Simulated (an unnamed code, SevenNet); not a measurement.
**Ladder of methods for the lattice constant a of 1T (CdI2-type) TiSe2 (undistorted form, which takes a superstructure on cooling)**

Reference value: 3.536 Å (measured, temperature not stated, no zero-point or thermal correction; as tabulated in Björkman (2014), arXiv:1406.2436).

| level (code) | value (Å) | difference (%) |
|---|---|---|
| SevenNet-0 | 3.541 | +0.14 |
| LDA (unnamed code) | 3.438 | -2.77 |
| PBE (unnamed code) | 3.539 | +0.08 |
| PBEsol-D3(BJ) (unnamed code) | 3.412 | -3.51 |
| HSE06-D3(BJ) (unnamed code) | 3.468 | -1.92 |
| LC-ωPBE (unnamed code) | 3.538 | +0.06 |
| PBE0 (unnamed code) | 3.554 | +0.51 |
| PBE0-D4 (unnamed code) | 3.515 | -0.59 |
| Hartree–Fock (unnamed code) | 3.707 | +4.84 |

The reference's temperature isn't stated, so close values are not ranked against it. Off by more than 1.25 %, or 1.75 % on the side where a correction would as a rule narrow the miss (bounds picked here): Hartree–Fock (+4.84 %), PBEsol-D3(BJ) (-3.51 %), LDA (-2.77 %), HSE06-D3(BJ) (-1.92 %).

The reference isn't brought to a static lattice, while the calculations are for one, so the differences are not the levels' errors alone.  SevenNet-0: the cell is close to PBE's in c too (6.78 Å against 6.73 Å), so it shares PBE's wide layer spacing. LDA: LDA has no dispersion term either, though it tends to give short spacings of layers, chains or molecules. PBE: for a layered or molecular solid the relaxed cell lies over 5 % above the published volume, where the minimum can be shallow. PBE, LC-ωPBE, PBE0, Hartree–Fock: the cell comes from a level without a dispersion term, which matters for the spacing of layers, chains or molecules. PBE0-D4: exact exchange on metals is sensitive to the k mesh and can open a false gap. PBE0-D4: the run warned that the count of filled bands differs between k points. Cutoffs and k meshes differ between the levels. The unnamed code's density-functional and Hartree–Fock values are scalar-relativistic unless marked +SOC, with PAW data made under PBE.

Machine-learned potentials (SevenNet-0) are trained on DFT data: a solid inside that data is no test of them.

Differences are worked out from the printed values.

The unnamed code is an electronic-structure program.
